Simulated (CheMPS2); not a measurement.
# SO2 (sulfur dioxide) at DMRG/STO-3G

What is the energy change on altering one bond length of SO2 (sulfur dioxide) at DMRG/STO-3G? 

The calculation is run with CheMPS2 1.8.12.

1 further run of the same task is left out (set aside as unsound or not needed).

**What is known from experiment.**

In its ground state SO$_2$ is a bent molecule with two equivalent, short S–O bonds of multiple-bond character, whose motions are a symmetric stretch $\nu_1$, a bend $\nu_2$ and an antisymmetric stretch $\nu_3$.

For the ground state, FTIR absorption of 1000 µL/L SO$_2$ in SF$_6$ at about atmospheric pressure has its characteristic peak at $1360$ cm$^{-1}$ [2]. The source calls this the symmetrical stretch [2], but the position is that of $\nu_3$; $\nu_1$ lies well below it. The monomer in its stable site in solid argon at 10 K has $\nu_3$ at $1355.0$ cm$^{-1}$ [3], and the small difference may come from the matrix.

Most of the values here are for the excited $\tilde{C}\,^1B_2$ state. Its 0–0 origin, from rotationally resolved UV spectra of earlier work, is $42573.450 \pm 0.004$ cm$^{-1}$ (uncertainties for this state are $2\sigma$) [1]. This origin includes the change in zero-point energy, which puts it roughly 700 cm$^{-1}$ below the difference between the potential minima. The same earlier work gives $\nu_2 = 377.483 \pm 0.004$ cm$^{-1}$, and a Coriolis-deperturbed fit based on earlier data gives $\nu_1 = 960.047 \pm 0.019$ cm$^{-1}$ [1].

IR-UV double resonance fluorescence in a supersonic jet places the $\nu_3$ fundamental at $212.576 \pm 0.006$ cm$^{-1}$ and the deperturbed levels $(0,0,3)$ and $(0,0,5)$ at $890.943 \pm 0.011$ and $1595.795 \pm 0.013$ cm$^{-1}$ [1]. The step from one to three quanta is thus 678 cm$^{-1}$, more than three times the fundamental, so no harmonic ladder describes this mode. Combination levels include $(0,1,1)$ at $582.196 \pm 0.010$ cm$^{-1}$, also deperturbed, and $(1,0,1)$ at $1261.311 \pm 0.007$ cm$^{-1}$ [1].

The effective rotational constants of the $\tilde{C}$ zero-point level, again from earlier work, are $A = 1.15050 \pm 0.00009$, $B = 0.34751 \pm 0.00005$ and $C = 0.26537 \pm 0.00004$ cm$^{-1}$ [1]. With one quantum of $\nu_3$ they become $1.1474 \pm 0.0016$, $0.3444 \pm 0.0005$ and $0.2614 \pm 0.0004$ cm$^{-1}$ [1].

In the absorption band between 190 and 220 nm, trace SO$_2$ in SF$_6$ has a peak at $205.79$ nm, located from the common zero of first-derivative spectra taken with an excimer lamp [4]. It is a single vibronic feature and not a vertical excitation energy.

Double ionisation of an effusive jet by $40.81$ eV photons, followed by electron and ion coincidences, yields O$_2^+$ + S$^+$ with an onset at about $35.3$ eV and peak intensity at about $36.2$ eV [5]. The channel arises from dication states in the region of $^3B_1$, $^1B_1$ and $^1B_2$, and its onset is well above the thermodynamic threshold for ground-state products [5].

Sources

[1] "Observation of b$_2$ symmetry vibrational levels of the SO$_2$ $\tilde{\mbox{C}}$ $^1$B$_2$ state: Vibrational level staggering, Coriolis interactions, and rotation-vibration constants" (2016, arXiv:1604.06817)
[2] "Electrochemical and Infrared Absorption Spectroscopy Detection of SF6 Decomposition Products" (2017, doi:10.3390/s17112627)
[3] "Structure and IR Spectroscopic Properties of HNCO Complexes with SO2 Isolated in Solid Argon" (2021, doi:10.3390/molecules26216441)
[4] "Application of Excimer Lamp in Quantitative Detection of SF6 Decomposition Component SO2" (2021, doi:10.3390/s21248165)
[5] "Abiotic molecular oxygen production -- ionic pathway from sulphur dioxide" (2021, arXiv:2108.12672)

The runs below aren't set against these values.

**1. The structure to begin with**

SO2: 3 atoms, total charge 0, spin state singlet. As SMILES, `O=S=O`. Geometry: relaxed at PBE0-D4/def2-TZVP.

Bond lengths: O1–S2 1.431 Å, S2–O3 1.431 Å. Angles: O1–S2–O3 118.9°.

**2. The energy at DMRG/STO-3G**

File integrals.py:

```python
from pyscf import ao2mo, cc, dft, gto, mcscf, mp, scf
from pyscf.tools import fcidump

mol = gto.M(atom="""
O
S 1 1.4312
O 2 1.431201 1 118.89286
""", basis="sto-3g", charge=0, verbose=4)
print("nao                            = %d" % (mol.nao))
mf = scf.RHF(mol)
mf.conv_tol = 1e-10
mf.max_cycle = 200
mf.kernel()
if not mf.converged:
    mf = mf.newton().run(mf.mo_coeff, mf.mo_occ)
print(f"reference energy               = {mf.e_tot:.10f}")
# single-reference ladder for comparison
ref = mf
pt = mp.MP2(ref, frozen=7).run()
mycc = cc.CCSD(ref, frozen=7)
mycc.max_cycle = 150
mycc.kernel()
print("E(MP2)                         = %.10f" % (pt.e_tot))
if mycc.converged:
    print("CCSD total energy              = %.10f" % (mycc.e_tot))
    print("E(CCSD(T))                     = %.10f" % (mycc.e_tot + mycc.ccsd_t()))
    print("T1                             = %.4f" % (mycc.get_t1_diagnostic()))
# a few density functionals on the same geometry and basis
ks = dft.RKS(mol, xc="blyp").set(conv_tol=1e-9, verbose=3).run()
if ks.converged:
    print(f"E(BLYP)                        = {ks.e_tot:.8f}")
ks = dft.RKS(mol, xc="m062x").set(conv_tol=1e-9, verbose=3).run()
if ks.converged:
    print("E(M06-2X)                      = %.8f" % (ks.e_tot))
ks = dft.RKS(mol, xc="wb97x").set(conv_tol=1e-9, verbose=3).run()
if ks.converged:
    print("E(wB97X)                       = %.8f" % (ks.e_tot))
ks = dft.RKS(mol, xc="tpss").set(conv_tol=1e-9, verbose=3).run()
if ks.converged:
    print("E(TPSS)                        = %.8f" % (ks.e_tot))
# rotate to MP2 natural orbitals
occ_no, mo = mcscf.addons.make_natural_orbitals(mp.MP2(mf, frozen=7).run())
mf.mo_coeff = mo
# FCIDUMP for the DMRG program
cas = mcscf.CASCI(mf, 12, 18)
h1, ecore = cas.get_h1eff()
fcidump.from_integrals("FCIDUMP", h1, cas.get_h2eff(), 12, 18, nuc=ecore, ms=0)
# FCI check
ci = mcscf.CASCI(mf, 12, (9, 9))
ci.fix_spin_(ss=0)
ci.fcisolver.conv_tol = 1e-10
ci.fcisolver.max_cycle = 200
ci.kernel()
print(f"E(FCI)                         = {ci.e_tot:.10f}")
```

File dmrg.input:

```
FCIDUMP = FCIDUMP
GROUP = 0
MULTIPLICITY = 1
NELECTRONS = 18
IRREP = 0
EXCITATION = 0
SWEEP_STATES = 12, 25, 50, 100, 100
SWEEP_ENERGY_CONV = 1e-05, 1e-05, 1e-05, 1e-05, 1e-07
SWEEP_MAX_SWEEPS = 2, 2, 2, 3, 6
SWEEP_NOISE_PREFAC = 0.5, 0.05, 0.05, 0.005, 0.0
SWEEP_DVDSON_RTOL = 1e-04, 1e-04, 1e-04, 1e-04, 1e-05
NOCC = 0
NACT = 12
NVIR = 0
MOLCAS_FIEDLER = TRUE
PRINT_CORR = TRUE
TMP_FOLDER = .
```

The run is started by

```
$ python integrals.py && chemps2 --file=dmrg.input
```

What it wrote:

```text
$ python integrals.py

[INPUT] verbose = 4
[INPUT] num. atoms = 3
[INPUT] num. electrons = 32
[INPUT] charge = 0
[INPUT] spin (= nelec alpha-beta = 2S) = 0
[INPUT] symmetry False subgroup None
[INPUT] Mole.unit = angstrom
[INPUT] Symbol           X                Y                Z      unit          X                Y                Z       unit  Magmom
[INPUT]  1 O      0.000000000000   0.000000000000   0.000000000000 AA    0.000000000000   0.000000000000   0.000000000000 Bohr   0.0
[INPUT]  2 S      1.431200000000   0.000000000000   0.000000000000 AA    2.704576029478   0.000000000000   0.000000000000 Bohr   0.0
[INPUT]  3 O      2.122718084615   0.000000000000   1.253051890806 AA    4.011355819584   0.000000000000   2.367924893491 Bohr   0.0

nuclear repulsion = 108.393819649686
number of shells = 11
number of NR pGTOs = 57
number of NR cGTOs = 19
basis = sto-3g
ecp = {}
CPU time:         0.34
nao                            = 19

******** <class 'pyscf.scf.hf.RHF'> ********
method = RHF
initial guess = minao
damping factor = 0
level_shift factor = 0
DIIS = <class 'pyscf.scf.diis.CDIIS'>
diis_start_cycle = 1
diis_space = 8
diis_damp = 0
SCF conv_tol = 1e-10
SCF conv_tol_grad = None
SCF max_cycles = 200
direct_scf = True
direct_scf_tol = 1e-13
chkfile to save SCF result = tmpog83vwef
max_memory 1800 MB (current use 108 MB)
Set gradient conv threshold to 1e-05
Initial guess from minao.
init E= -541.373519085281
  HOMO = -0.282413209452793  LUMO = -0.0588574340504527  gap/eV = 6.08326
cycle= 1 E= -540.431854858625  delta_E= 0.942  |g|= 0.637  |ddm|= 3.09
  HOMO = -0.20537441674588  LUMO = 0.17520339771694  gap/eV = 10.35605
cycle= 2 E= -540.581927339501  delta_E= -0.15  |g|= 0.247  |ddm|= 1.36
  HOMO = -0.281941337920674  LUMO = 0.167118831298325  gap/eV = 12.21955
cycle= 3 E= -540.602087125293  delta_E= -0.0202  |g|= 0.029  |ddm|= 0.336
  HOMO = -0.281710450648543  LUMO = 0.174078863872558  gap/eV = 12.40266
cycle= 4 E= -540.602684734973  delta_E= -0.000598  |g|= 0.00287  |ddm|= 0.0959
  HOMO = -0.281807823503861  LUMO = 0.171969965173895  gap/eV = 12.34792
cycle= 5 E= -540.602691635481  delta_E= -6.9e-06  |g|= 0.000885  |ddm|= 0.0104
  HOMO = -0.282000883817015  LUMO = 0.172116856221302  gap/eV = 12.35717
cycle= 6 E= -540.602692454476  delta_E= -8.19e-07  |g|= 0.000265  |ddm|= 0.00354
  HOMO = -0.282052160152451  LUMO = 0.172072468422485  gap/eV = 12.35736
cycle= 7 E= -540.602692533995  delta_E= -7.95e-08  |g|= 2.98e-05  |ddm|= 0.00134
  HOMO = -0.282054077536636  LUMO = 0.172084417802546  gap/eV = 12.35774
cycle= 8 E= -540.602692534289  delta_E= -2.93e-10  |g|= 2.01e-05  |ddm|= 7.41e-05
  HOMO = -0.282054788463752  LUMO = 0.172089598994277  gap/eV = 12.35790
cycle= 9 E= -540.602692534436  delta_E= -1.47e-10  |g|= 2.58e-06  |ddm|= 3.23e-05
  HOMO = -0.282054811662984  LUMO = 0.172088861699453  gap/eV = 12.35788
cycle= 10 E= -540.602692534441  delta_E= -5.68e-12  |g|= 5.42e-07  |ddm|= 9.06e-06
  HOMO = -0.282054831083236  LUMO = 0.172088880580784  gap/eV = 12.35788
Extra cycle  E= -540.602692534441  delta_E= 2.27e-13  |g|= 2.44e-07  |ddm|= 1.12e-06
converged SCF energy = -540.602692534441
reference energy               = -540.6026925344

******** <class 'pyscf.mp.mp2.RMP2'> ********
nocc = 9, nmo = 12
frozen orbitals 7
max_memory 1800 MB (current use 123 MB)
E(RMP2) = -540.795390073082  E_corr = -0.192697538640708
E(SCS-RMP2) = -540.79333647015  E_corr = -0.190643935708958
E_corr(same-spin) = -0.0468382046075667
E_corr(oppo-spin) = -0.145859334033141

******** <class 'pyscf.cc.ccsd.CCSD'> ********
CC2 = 0
CCSD nocc = 9, nmo = 12
frozen orbitals 7
max_cycle = 150
direct = 0
conv_tol = 1e-07
conv_tol_normt = 1e-05
diis_space = 6
diis_start_cycle = 0
diis_start_energy_diff = 1e+09
max_memory 1800 MB (current use 123 MB)
Init t2, MP2 energy = -540.79539006963  E_corr(MP2) -0.192697535189226
Init E_corr(CCSD) = -0.192697535189255
cycle = 1  E_corr(CCSD) = -0.16473251005613  dE = 0.0279650251  norm(t1,t2) = 0.114089
cycle = 2  E_corr(CCSD) = -0.191235970117504  dE = -0.0265034601  norm(t1,t2) = 0.0621067
cycle = 3  E_corr(CCSD) = -0.184307968340346  dE = 0.00692800178  norm(t1,t2) = 0.0298913
cycle = 4  E_corr(CCSD) = -0.189203599420905  dE = -0.00489563108  norm(t1,t2) = 0.0160167
cycle = 5  E_corr(CCSD) = -0.189534564482209  dE = -0.000330965061  norm(t1,t2) = 0.00266433
cycle = 6  E_corr(CCSD) = -0.189506463867266  dE = 2.81006149e-05  norm(t1,t2) = 0.00100804
cycle = 7  E_corr(CCSD) = -0.18953062896671  dE = -2.41650994e-05  norm(t1,t2) = 0.000295623
cycle = 8  E_corr(CCSD) = -0.18952748295179  dE = 3.14601492e-06  norm(t1,t2) = 0.000104228
cycle = 9  E_corr(CCSD) = -0.189522302885545  dE = 5.18006625e-06  norm(t1,t2) = 5.39722e-05
cycle = 10  E_corr(CCSD) = -0.189526382796984  dE = -4.07991144e-06  norm(t1,t2) = 2.96704e-05
cycle = 11  E_corr(CCSD) = -0.189526120449437  dE = 2.62347547e-07  norm(t1,t2) = 1.22076e-05
cycle = 12  E_corr(CCSD) = -0.189526564035974  dE = -4.43586537e-07  norm(t1,t2) = 4.81893e-06
cycle = 13  E_corr(CCSD) = -0.189526264574971  dE = 2.99461003e-07  norm(t1,t2) = 1.58135e-06
cycle = 14  E_corr(CCSD) = -0.189526256341863  dE = 8.2331082e-09  norm(t1,t2) = 4.66855e-07
CCSD converged
E(CCSD) = -540.792218790783  E_corr = -0.1895262563418625
E(MP2)                         = -540.7953900731
CCSD total energy              = -540.7922187908
CCSD(T) correction = -0.0191158741390428
E(CCSD(T))                     = -540.8113346649
T1                             = 0.0313
radial grids:
    Treutler-Ahlrichs [JCP 102, 346 (1995); DOI:10.1063/1.469408] (M4) radial grids

[... 6 lines left out ...]
converged SCF energy = -541.868193441047
[... 10 lines left out ...]
converged SCF energy = -541.923643447692
[... 10 lines left out ...]
converged SCF energy = -541.897066907811
[... 10 lines left out ...]
converged SCF energy = -542.005176414068
[... 15 lines left out ...]
sorting_mo_energy = False
[... 14 lines left out ...]
CASCI converged
[... 62 lines left out ...]
***     Minimum energy           = -540.41228543811
***     Maximum discarded weight = 0
[... 24 lines left out ...]
***     Minimum energy           = -540.760817199837
***     Maximum discarded weight = 0.000599319565073305
[... 6 lines left out ...]
***     Minimum energy           = -540.799518877649
***     Maximum discarded weight = 0.00103767896336134
[... 5 lines left out ...]
***     Minimum energy           = -540.799518881525
***     Maximum discarded weight = 0.00104466798734263
[... 7 lines left out ...]
***     Maximum discarded weight during the last sweep     = 0.00104466798734263
[... 5 lines left out ...]
***     Minimum energy           = -540.804662471461
***     Maximum discarded weight = 4.4544237930546e-05
[... 5 lines left out ...]
***     Minimum energy           = -540.809574699545
***     Maximum discarded weight = 7.62668966853998e-05
[... 6 lines left out ...]
***     Minimum energy           = -540.81051218261
***     Maximum discarded weight = 0.000143608544574647
[... 5 lines left out ...]
***     Minimum energy           = -540.811277719915
***     Maximum discarded weight = 0.00013517942596151
[... 7 lines left out ...]
***     Maximum discarded weight during the last sweep     = 0.00013517942596151
[... 5 lines left out ...]
***     Minimum energy           = -540.812123271461
***     Maximum discarded weight = 1.85641597339997e-06
[... 5 lines left out ...]
***     Minimum energy           = -540.812388336335
***     Maximum discarded weight = 1.18186977491343e-05
[... 6 lines left out ...]
***     Minimum energy           = -540.812441992724
***     Maximum discarded weight = 1.11101023072963e-05
[... 5 lines left out ...]
***     Minimum energy           = -540.812441989538
***     Maximum discarded weight = 1.10994182202302e-05
[... 7 lines left out ...]
***     Maximum discarded weight during the last sweep     = 1.10994182202302e-05
[... 5 lines left out ...]
***     Minimum energy           = -540.812486494708
***     Maximum discarded weight = 3.04068786845875e-14
[... 5 lines left out ...]
***     Minimum energy           = -540.812513381205
***     Maximum discarded weight = 8.21705439951034e-09
[... 6 lines left out ...]
***     Minimum energy           = -540.812514141139
***     Maximum discarded weight = 2.99434363682516e-08
[... 5 lines left out ...]
***     Minimum energy           = -540.812514188884
***     Maximum discarded weight = 2.93601355008007e-08
[... 7 lines left out ...]
***     Maximum discarded weight during the last sweep     = 2.93601355008007e-08
[... 5 lines left out ...]
***     Minimum energy           = -540.812514266443
***     Maximum discarded weight = 3.0591149503185e-08
[... 5 lines left out ...]
***     Minimum energy           = -540.812514268818
***     Maximum discarded weight = 3.05642941406177e-08
[... 6 lines left out ...]
***     Minimum energy encountered during the last sweep   = -540.812514268818
***     Maximum discarded weight during the last sweep     = 3.05642941406177e-08
******************************************************************
********************************************
***  2-RDM and Correlations calculation  ***
********************************************
   N(N-1)                     = 306
   Double trace of DMRG 2-RDM = 306
   Econst + 0.5 * trace(2DM-A * Ham) = -540.812514147891
   NOON of irrep A = [ 1.99871892494134 , 1.99830419597319 , 1.99657473371351 , 1.98941374889673 , 1.98769418536459 , 1.97316332645871 , 1.96405356542477 , 1.95504521860673 , 1.78120473159641 , 0.248953283312051 , 0.0600103902453092 , 0.0468636954666926 ].
   Single-orbital entropies (Hamiltonian index order is used!) = [ 0.0101415445339981 , 0.0123748391474537 , 0.0232944648358523 , 0.0682547885086806 , 0.0760754802312989 , 0.187236094258941 , 0.201512845436057 , 0.220982901956521 , 0.491130562638031 , 0.594339911665366 , 0.284720150528162 , 0.227320324391651 ].
   Idistance(0) = 1.93636615197885
   Idistance(1) = 5.3735794571562
   Idistance(2) = 30.7445440424405
***************************************************
***  Timing information 2-RDM and Correlations  ***
***************************************************
***     Elapsed wall time        = 0.15208 seconds
***************************************************
--------------------------------------------------------
Spin correlation function = 4 * ( < S_i^z S_j^z > - < S_i^z > * < S_j^z > )
Hamiltonian index order is used!

   Columns 1 to 8

    0.000910   -0.000154   -0.000159   -0.000013   -0.000031   -0.000021   -0.000080   -0.000035
   -0.000154    0.001137   -0.000150   -0.000081   -0.000067   -0.000009   -0.000078   -0.000080
   -0.000159   -0.000150    0.002347   -0.000031   -0.000390    0.000144   -0.000190   -0.000027
[... 8 lines of this table left out ...]
    0.000052   -0.000060   -0.000348   -0.006518   -0.000826    0.001338   -0.018182   -0.006344

   Columns 9 to 12

   -0.000132   -0.000248   -0.000091    0.000052
   -0.000151   -0.000425    0.000117   -0.000060
    0.000048   -0.000451   -0.000794   -0.000348
[... 8 lines of this table left out ...]
    0.002653   -0.006067   -0.003508    0.037810

--------------------------------------------------------
Spin-flip correlation function = < S_i^+ S_j^- > + < S_i^- S_j^+ >
Hamiltonian index order is used!

   Columns 1 to 8

    0.000910   -0.000154   -0.000159   -0.000013   -0.000031   -0.000021   -0.000080   -0.000035
   -0.000154    0.001137   -0.000150   -0.000081   -0.000067   -0.000009   -0.000078   -0.000080
   -0.000159   -0.000150    0.002347   -0.000031   -0.000390    0.000144   -0.000190   -0.000027
[... 8 lines of this table left out ...]
    0.000052   -0.000060   -0.000348   -0.006518   -0.000826    0.001338   -0.018182   -0.006344

   Columns 9 to 12

   -0.000132   -0.000248   -0.000091    0.000052
   -0.000151   -0.000425    0.000117   -0.000060
    0.000048   -0.000451   -0.000794   -0.000348
[... 8 lines of this table left out ...]
    0.002653   -0.006067   -0.003508    0.037810

--------------------------------------------------------
Density correlation function = < n_i n_j > - < n_i > * < n_j >
Hamiltonian index order is used!

   Columns 1 to 8

    0.001862    0.000156    0.000162    0.000036    0.000033    0.000125    0.000084    0.000048
    0.000156    0.002338    0.000157    0.000086    0.000070    0.000007    0.000092    0.000081
    0.000162    0.000157    0.004768    0.000068    0.000418    0.000576    0.000184    0.000401
[... 8 lines of this table left out ...]
   -0.001225   -0.000721   -0.002706   -0.010470   -0.004386   -0.007720   -0.033760   -0.018974

   Columns 9 to 12

    0.000190   -0.000740   -0.000730   -0.001225
    0.000283   -0.001036   -0.001513   -0.000721
    0.000252   -0.002479   -0.001801   -0.002706
[... 8 lines of this table left out ...]
   -0.016250    0.023402    0.010642    0.062168

--------------------------------------------------------
Singlet diradical correlation function = < d_i,up d_j,down > + < d_i,down d_j,up > - < d_i,up > * < d_j,down > - < d_i,down > * < d_j,up >
Hamiltonian index order is used!

   Columns 1 to 8

   -0.000000    0.000155    0.000160    0.000026    0.000032    0.000071    0.000088    0.000048
    0.000155   -0.000001    0.000153    0.000085    0.000069    0.000013    0.000090    0.000093
    0.000160    0.000153   -0.000003    0.000050    0.000399    0.000169    0.000199    0.000211
[... 8 lines of this table left out ...]
    0.000180    0.000216    0.000574    0.006424    0.001680    0.002608    0.019549    0.010160

   Columns 9 to 12

    0.000176    0.000287    0.000240    0.000180
    0.000318    0.000450    0.000341    0.000216
    0.000146    0.000581    0.000957    0.000574
[... 8 lines of this table left out ...]
    0.005872    0.011895    0.006317   -0.000715

--------------------------------------------------------
Two-orbital mutual information = 0.5 * ( s1(i) + s1(j) - s2(i,j) ) * ( 1 - delta(i,j) )
Hamiltonian index order is used!

   Columns 1 to 8

    0           0.000570    0.000683    0.000228    0.000235    0.000224    0.000639    0.000234
    0.000570    0           0.000562    0.000339    0.000396    0.000250    0.000407    0.000460
    0.000683    0.000562    0           0.000325    0.001713    0.000832    0.001381    0.000563
[... 8 lines of this table left out ...]
    0.001575    0.000873    0.003176    0.019123    0.003453    0.005420    0.054881    0.028702

   Columns 9 to 12

    0.000370    0.000695    0.000990    0.001575
    0.000840    0.001219    0.001971    0.000873
    0.000774    0.002048    0.002280    0.003176
[... 8 lines of this table left out ...]
    0.015929    0.020063    0.007741    0

--------------------------------------------------------
```

Wall time 8.1 s (1 thread of Intel Xeon 6975P-C (Granite Rapids), shared host); peak memory 0.17 GiB.

(Part 1 of 2 ends here.)
